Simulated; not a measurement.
# AlNH (quartet): one geometry, many settings at scale of all distances = 1.494

What do other methods and options give for AlNH (quartet) at this geometry, and how long do they take?

Method: the settings change from run to run; program: unnamed code, Gaussian basis.

19 further runs of the same task are left out: 3 for a known fault of the program, 11 that didn't finish, 5 set aside as unsound or not needed.

## 1. What is computed

The geometry derives from a PBE0/def2-TZVP stationary point (not a proven minimum). All distances are scaled together.

3 atoms, charge 0, spin multiplicity 4.

Atoms are counted from 1 here; the program's logs count them from 0.

No contacts short enough for the rule that draws bonds.

## 2. NEVPT4(SD)(5,4)/6-31G

File in.yaml:

```yaml
crystal:
  periodic: [false, false, false]
  atoms:
    - {symbol: Al, position_ang: [0.000000, -0.047639, 1.030781]}
    - {symbol: N, position_ang: [0.000000, 0.180586, -1.812075]}
    - {symbol: H, position_ang: [0.000000, -1.234229, -2.411718]}
basis:
  gaussian: {orbitals: 6-31G}
magnetization: {spin_polarized: false, initial_magnetization: 3}
correlation: {method: fic_nevpt4_sd, electrons: outside_noble_gas, active_space: {window: {electrons: 5, orbitals: 4}}}
```

The run is started by

```console
$ dft run in.yaml --threads 1 --pin off --events-out ev --progress --plain --max-ram 2393MiB
```

What it wrote:

```text
Functional definition: HF
  name "HF"
  cite "Fock, Z. Phys. 61, 126 (1930) doi:10.1007/BF01340294"
  parent pbe
  exchange = exact_x
  correlation = 0
302 factors; integrals over basis functions are off by at most 2.6e-4 eV
mean field evaluation 1: about -8071.6614 eV, gradient 8.8e0 eV
mean field evaluation 2: about -8071.6919 eV, gradient 8.8e0 eV
mean field evaluation 4: about -8073.6219 eV, gradient 3.3e0 eV
mean field evaluation 8: about -8073.9177 eV, gradient 6.7e-1 eV
mean field evaluation 16: about -8073.9875 eV, gradient 5.1e-5 eV
mean field evaluation 32: about -8073.3959 eV, gradient 1.3e0 eV
mean field evaluation 64: about -8073.9870 eV, gradient 2.4e-3 eV
mean field evaluation 96: about -8073.9865 eV, gradient 1.1e-1 eV
mean field evaluation 128: about -8071.6619 eV, gradient 8.8e0 eV
mean field evaluation 160: about -8073.9875 eV, gradient 7.8e-6 eV
mean field -8073.98753264 eV, -296.7135690791 hartree, gradient 7.5e-6 eV, S^2 3.750000; 11 other end points of the search recorded, 0 dependent functions left out
reference -8073.98753264 eV, -296.7135690791 hartree; 12, 9 occupied and 12, 15 virtual orbitals, 302 factors
state -8073.98753264 eV, -296.7135690791 hartree
state -8073.98753264 eV, -296.7135690791 hartree; corrected -8077.39642669 eV, -296.8388436251 hartree
WARN: 1 active orbitals are nearly empty or full. The corrections depend on them more than the energy does, and are more stable in an active space without them
Total energy: -8077.39642669 eV, -296.8388436251 hartree
```

Wall time 1.1 s (1 thread of Arm Neoverse V2, shared host).

From the report: 3 determinants; active occupations 2.00, 1.00, 1.00, 1.00. The report marks this result as in doubt.

## 3. MP2 on UHF/6-31G

File in.yaml:

```yaml
crystal:
  periodic: [false, false, false]
  atoms:
    - {symbol: Al, position_ang: [0.000000, -0.047639, 1.030781]}
    - {symbol: N, position_ang: [0.000000, 0.180586, -1.812075]}
    - {symbol: H, position_ang: [0.000000, -1.234229, -2.411718]}
basis:
  gaussian: {orbitals: 6-31G}
magnetization: {spin_polarized: true, initial_magnetization: 3}
correlation: {method: mp2, electrons: outside_noble_gas}
```

Launched as before.

What it wrote (excerpt; [...] marks lines left out):

```text
Functional definition: HF
  name "HF"
  cite "Fock, Z. Phys. 61, 126 (1930) doi:10.1007/BF01340294"
  parent pbe
[...]
302 factors; integrals over basis functions are off by at most 2.6e-4 eV
[...]
mean field -8074.78411625 eV, -296.7428429868 hartree, gradient 3.3e-6 eV, S^2 4.245730; 17 other end points of the search recorded, 0 dependent functions left out
6 core orbitals not correlated: weight in the atoms' cores, before any rotation towards them, 1.000 or more for the frozen orbitals, at most 0.000 for the correlated occupied ones
reference -8074.78411625 eV, -296.7428429868 hartree; 6, 3 occupied and 12, 15 virtual orbitals, 302 factors
second order -1.67582743 eV of doubles, -0.00000000 eV of singles
Total energy: -8076.45994368 eV, -296.8044285090 hartree
```

Wall time 0.57 s (1 thread of Arm Neoverse V2, shared host).

From the report: ⟨S²⟩ of the determinant 4.246 (pure quartet: 3.75).

## 4. NEVPT2(11,8)/6-31G

File in.yaml:

```yaml
crystal:
  periodic: [false, false, false]
  atoms:
    - {symbol: Al, position_ang: [0.000000, -0.047639, 1.030781]}
    - {symbol: N, position_ang: [0.000000, 0.180586, -1.812075]}
    - {symbol: H, position_ang: [0.000000, -1.234229, -2.411718]}
basis:
  gaussian: {orbitals: 6-31G, point_charges: [{charge: 0.50, position_ang: [3.394, 0.932, -0.348]}]}
magnetization: {spin_polarized: false, initial_magnetization: 3}
correlation: {method: sc_nevpt2, electrons: all, active_space: {window: {electrons: 11, orbitals: 8}}}
output: {forces: true}
```

The command is unchanged.

What it wrote (excerpt; [...] marks lines left out):

```text
Functional definition: HF
  name "HF"
  cite "Fock, Z. Phys. 61, 126 (1930) doi:10.1007/BF01340294"
  parent pbe
[...]
302 factors; integrals over basis functions are off by at most 2.6e-4 eV
[...]
mean field -8074.24661958 eV, -296.7230903486 hartree, gradient 4.6e-6 eV, S^2 3.750000; 9 other end points of the search recorded, 0 dependent functions left out
reference -8074.24661958 eV, -296.7230903486 hartree; 12, 9 occupied and 12, 15 virtual orbitals, 302 factors
state -8075.84230710 eV, -296.7817307833 hartree
state -8075.84230710 eV, -296.7817307833 hartree; corrected -8076.86893960 eV, -296.8194588317 hartree
WARN: 1 active orbitals are nearly empty or full. The corrections depend on them more than the energy does, and are more stable in an active space without them
[...]
Total energy: -8076.86893960 eV, -296.8194588317 hartree
Atom 0 at     0.000000    -0.047639     1.030781 Å, force     0.218658     0.059843     0.122642 eV/Å
Atom 1 at     0.000000     0.180586    -1.812075 Å, force    -0.024154    -2.903509    -1.424066 eV/Å
Atom 2 at     0.000000    -1.234229    -2.411718 Å, force    -0.031502     2.881326     1.183022 eV/Å
Dipole moment:    -0.210158    -0.218799    -0.160802 e Å
```

It took 3 s on 1 thread of Arm Neoverse V2, shared host.

From the report: 560 determinants; active occupations 2.00, 2.00, 2.00, 1.84, 1.00, 1.00, 1.00, 0.16. The report marks this result as in doubt.

## 5. CCSDT on UHF/6-31G

File in.yaml:

```yaml
crystal:
  periodic: [false, false, false]
  atoms:
    - {symbol: Al, position_ang: [0.000000, -0.047639, 1.030781]}
    - {symbol: N, position_ang: [0.000000, 0.180586, -1.812075]}
    - {symbol: H, position_ang: [0.000000, -1.234229, -2.411718]}
basis:
  gaussian: {orbitals: 6-31G}
magnetization: {spin_polarized: true, initial_magnetization: 3}
correlation: {method: ccsdt, electrons: all}
```

Same command.

What it wrote (excerpt; [...] marks lines left out):

```text
Functional definition: HF
  name "HF"
  cite "Fock, Z. Phys. 61, 126 (1930) doi:10.1007/BF01340294"
  parent pbe
[...]
509 factors; integrals over basis functions are off by at most 6.7e-8 eV
[...]
mean field -8074.78421231 eV, -296.7428465171 hartree, gradient 3.2e-6 eV, S^2 4.245731; 21 other end points of the search recorded, 0 dependent functions left out
determinant -8074.78421231 eV, -296.7428465171 hartree, with singles and doubles -8077.69966724 eV, -296.8499875097 hartree
determinant -8074.78337310 eV, -296.7428156765 hartree, with singles and doubles -8077.69464961 eV, -296.8498031152 hartree
determinant -8074.12509902 eV, -296.7186245505 hartree, with singles and doubles -8077.10954113 eV, -296.8283007751 hartree
determinant -8072.70696390 eV, -296.6665090459 hartree, with singles and doubles -8075.46924245 eV, -296.7680209104 hartree
determinant -8072.53051735 eV, -296.6600247549 hartree, with singles and doubles -8074.56928189 eV, -296.7349479698 hartree
determinant -8072.52051954 eV, -296.6596573423 hartree, with singles and doubles -8074.73400365 eV, -296.7410013830 hartree
determinant -8072.51987811 eV, -296.6596337700 hartree, with singles and doubles -8075.55805916 eV, -296.7712848641 hartree
determinant -8071.68281358 eV, -296.6288722161 hartree, with singles and doubles -8075.24242947 eV, -296.7596856870 hartree
determinant -8074.78421231 eV, -296.7428465171 hartree, with singles and doubles -8077.72921802 eV, -296.8510734807 hartree
determinant -8074.78337310 eV, -296.7428156765 hartree, with singles and doubles -8077.72295535 eV, -296.8508433318 hartree
reference -8074.78421231 eV, -296.7428465171 hartree; 12, 9 occupied and 12, 15 virtual orbitals, 509 factors
second order -1.79137292 eV of doubles, -0.00000000 eV of singles
cycle   1  -2.21055025 eV  change   -4.2e-1 eV  update   8.3e-2
[...]
cycle  30  -3.01750033 eV  change    1.2e-6 eV  update   3.9e-7
Total energy: -8077.80171264 eV, -296.8537376088 hartree
```

Run time: 12 s. Hardware: 1 thread of Arm Neoverse V2, shared host.

From the report: ⟨S²⟩ of the determinant 4.246 (pure quartet: 3.75); correlation -3.0175 eV; T1 0.047; largest double amplitude 0.16.

## 6. CCSD on UHF/def2-mTZVP

in.yaml, as its differences from that of step 5:

```diff
@@ -7,4 +7,4 @@
 basis:
-  gaussian: {orbitals: 6-31G}
+  gaussian: {orbitals: def2-mTZVP}
 magnetization: {spin_polarized: true, initial_magnetization: 3}
-correlation: {method: ccsdt, electrons: all}
+correlation: {method: ccsd, electrons: valence}
```

Same command.

What it wrote (excerpt; [...] marks lines left out):

```text
Functional definition: HF
  name "HF"
  cite "Fock, Z. Phys. 61, 126 (1930) doi:10.1007/BF01340294"
  parent pbe
[...]
382 factors; integrals over basis functions are off by at most 6.2e-4 eV
[...]
mean field -8075.86476568 eV, -296.7825561209 hartree, gradient 1.7e-10 eV, S^2 4.230684; 21 other end points of the search recorded, 0 dependent functions left out
determinant -8075.86476568 eV, -296.7825561209 hartree, with singles and doubles -8080.56600076 eV, -296.9553233236 hartree
determinant -8075.86424407 eV, -296.7825369520 hartree, with singles and doubles -8080.57173275 eV, -296.9555339702 hartree
determinant -8075.23593333 eV, -296.7594469584 hartree, with singles and doubles -8080.06171354 eV, -296.9367911100 hartree
determinant -8073.82896211 eV, -296.7077417197 hartree, with singles and doubles -8078.55347476 eV, -296.8813643573 hartree
[...]
determinant -8073.57922277 eV, -296.6985639683 hartree, with singles and doubles -8077.45531923 eV, -296.8410078859 hartree
determinant -8072.43680548 eV, -296.6565809072 hartree, with singles and doubles -8077.16421820 eV, -296.8303101202 hartree
determinant -8075.86476568 eV, -296.7825561209 hartree, with singles and doubles -8080.58552241 eV, -296.9560407308 hartree
determinant -8075.86424407 eV, -296.7825369520 hartree, with singles and doubles -8080.59257491 eV, -296.9562999057 hartree
determinant -8075.23593333 eV, -296.7594469584 hartree, with singles and doubles -8080.08164242 eV, -296.9375234828 hartree
6 core orbitals not correlated: weight in the atoms' cores, before any rotation towards them, 1.000 or more for the frozen orbitals, at most 0.000 for the correlated occupied ones
reference -8075.86476568 eV, -296.7825561209 hartree; 6, 3 occupied and 32, 35 virtual orbitals, 382 factors
second order -3.39261209 eV of doubles, -0.00000000 eV of singles
cycle   1  -4.72076007 eV  change   -3.3e-6 eV  update   3.6e-6
Total energy: -8080.58552575 eV, -296.9560408538 hartree
```

It took 11 s on 1 thread of Arm Neoverse V2, shared host.

From the report: ⟨S²⟩ of the determinant 4.231 (pure quartet: 3.75); correlation -4.7208 eV; T1 0.063; largest double amplitude 0.10.

## 7. CCSDT/6-31++G**

File in.yaml:

```yaml
crystal:
  periodic: [false, false, false]
  atoms:
    - {symbol: Al, position_ang: [0.000000, -0.047639, 1.030781]}
    - {symbol: N, position_ang: [0.000000, 0.180586, -1.812075]}
    - {symbol: H, position_ang: [0.000000, -1.234229, -2.411718]}
basis:
  gaussian: {orbitals: "6-31++G**"}
magnetization: {spin_polarized: false, initial_magnetization: 3}
hamiltonian: {xc: {name: B3LYP}}
correlation: {method: ccsdt, electrons: outside_noble_gas}
accuracy: high
```

Launched as before.

What it wrote (excerpt; [...] marks lines left out):

```text
Functional definition: B3LYP
  name "B3LYP"
  cite "Stephens, Devlin, Chabalowski & Frisch, J. Phys. Chem. 98, 11623 (1994) doi:10.1021/j100096a001"
  cite "Becke, Phys. Rev. A 38, 3098 (1988) doi:10.1103/PhysRevA.38.3098"
  cite "Lee, Yang & Parr, Phys. Rev. B 37, 785 (1988) doi:10.1103/PhysRevB.37.785"
  cite "Vosko, Wilk & Nusair, Can. J. Phys. 58, 1200 (1980) doi:10.1139/p80-159"
[...]
852 factors; integrals over basis functions are off by at most 3.7e-9 eV
[...]
mean field -8096.21077770 eV, -297.5302582718 hartree, gradient 8.8e-9 eV, S^2 3.750000; 10 other end points of the search recorded, 0 dependent functions left out
[...]
6 core orbitals not correlated: weight in the atoms' cores, before any rotation towards them, 1.000 or more for the frozen orbitals, at most 0.000 for the correlated occupied ones
reference -8073.72428564 eV, -296.7038949303 hartree; 6, 3 occupied and 36, 39 virtual orbitals, 852 factors
second order -4.65302517 eV of doubles, -0.43900664 eV of singles
cycle   1  -5.52557959 eV  change   -4.3e-1 eV  update   1.0e-1
[...]
cycle  48  -6.25075022 eV  change   4.1e-10 eV  update  5.3e-10
Total energy: -8079.97503586 eV, -296.9336057640 hartree
```

It took 47 s on 1 thread of Arm Neoverse V2, shared host; peak memory 0.26 GiB.

From the report: correlation -6.2508 eV; T1 0.078; largest double amplitude 0.11. The orbitals are Kohn-Sham ones, so correlation energy and T1 don't compare with those on Hartree-Fock orbitals.

## 8. The runs in one table

Where basis and cores are those of an earlier FCI/6-31G run (-8077.6964 eV), and the state is the same kind, the miss against it is given. † marks a result that the program doubts.

```csv
level,correlated,functions,energy (eV),from FCI (meV),time
"NEVPT4(SD)(5,4)/6-31G †",outside noble gas,24,-8077.3964,300.0,1.1 s
MP2 on UHF/6-31G,outside noble gas,24,-8076.4599,1236.5,0.57 s
"NEVPT2(11,8)/6-31G (beside a point charge) †",all,24,-8076.8689,,3 s
CCSDT on UHF/6-31G,all,24,-8077.8017,,12 s
CCSD on UHF/def2-mTZVP,valence,44,-8080.5855,,11 s
CCSDT/6-31++G** (on B3LYP orbitals),outside noble gas,48,-8079.9750,,47 s
```

## 9. Results

| quantity | value |
| --- | --- |
| runs | 6 |
| quickest | MP2 on UHF/6-31G, 0.57 s |
| slowest | CCSDT/6-31++G** (on B3LYP orbitals), 47 s |

What this shows: Total energies in different bases, with other cores or another treatment of relativity can't be set against each other. CCSDT/6-31++G** (on B3LYP orbitals) took 82 times as long as MP2 on UHF/6-31G; the jobs differ in more than the method. Among the correlated runs with a miss given, it spans +300 to +1236 meV.
